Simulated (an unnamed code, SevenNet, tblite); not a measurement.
## Ladder of methods for the lattice parameter c of 1T (CdI2-type) ZrS2

Reference value: 5.805 Å (measured, temperature not stated, zero-point anharmonic expansion removed (computed with revB86b-DF2); no thermal correction; as tabulated in Björkman (2014), arXiv:1406.2436).

Question: What do GFN2-xTB, SevenNet-l3i5, LDA, PBE, PBEsol, PBE-D3(BJ), r²SCAN, r²SCAN-D4, HSE06, PBE0, r²SCAN0, r²SCANh give, and how far is each from the reference?

Answer: 
| level (code) | value (Å) | difference (%) |
|---|---|---|
| GFN2-xTB (tblite) | 5.073 | -12.6 |
| SevenNet-l3i5 | 6.583 | +13.4 |
| LDA (unnamed code) | 5.653 | -2.62 |
| PBE (unnamed code) | 6.740 | +16.1 |
| PBEsol (unnamed code) | 5.886 | +1.40 |
| PBE-D3(BJ) (unnamed code) | 5.720 | -1.46 |
| r²SCAN (unnamed code) | 6.097 | +5.03 |
| r²SCAN-D4 (unnamed code) | 5.933 | +2.20 |
| HSE06 (unnamed code) | 6.563 | +13.1 |
| PBE0 (unnamed code) | 6.575 | +13.3 |
| r²SCAN0 (unnamed code) | 6.113 | +5.31 |
| r²SCANh (unnamed code) | 6.105 | +5.17 |

Leaving aside GFN2-xTB (doubt noted below): The reference's temperature isn't stated, so close values are not ranked against it. Off by more than 1.75 %, or 2.45 % on the side where a correction would as a rule narrow the miss (bounds picked here): PBE (+16.1 %), SevenNet-l3i5 (+13.4 %), PBE0 (+13.3 %), HSE06 (+13.1 %), r²SCAN0 (+5.31 %), r²SCANh (+5.17 %), r²SCAN (+5.03 %), LDA (-2.62 %), r²SCAN-D4 (+2.20 %).

The measured value is corrected for zero-point expansion but not for thermal expansion, which still enters the comparison. GFN2-xTB: the cell has another shape than the first-principles one, perhaps another minimum in the same group. GFN2-xTB: the method was fitted mainly to molecules. GFN2-xTB: the run uses a supercell at the zone centre in place of a k mesh. LDA: LDA has no dispersion term either, though it tends to give short spacings of layers, chains or molecules. SevenNet-l3i5, PBE, r²SCAN, HSE06, PBE0, r²SCAN0, r²SCANh: for a layered or molecular solid the relaxed cell lies over 5 % above the published volume, where the minimum can be shallow. PBE, PBEsol, r²SCAN, HSE06, PBE0, r²SCAN0, r²SCANh: the cell comes from a level without a dispersion term, which matters for the spacing of layers, chains or molecules. Cutoffs and k meshes differ between the levels. The unnamed code's density-functional and Hartree–Fock values are scalar-relativistic unless marked +SOC, with PAW data made under PBE.

Machine-learned potentials (SevenNet-l3i5) are trained on DFT data: a solid inside that data is no test of them.

Differences are worked out from the printed values.

The unnamed code is a program for electronic structure.
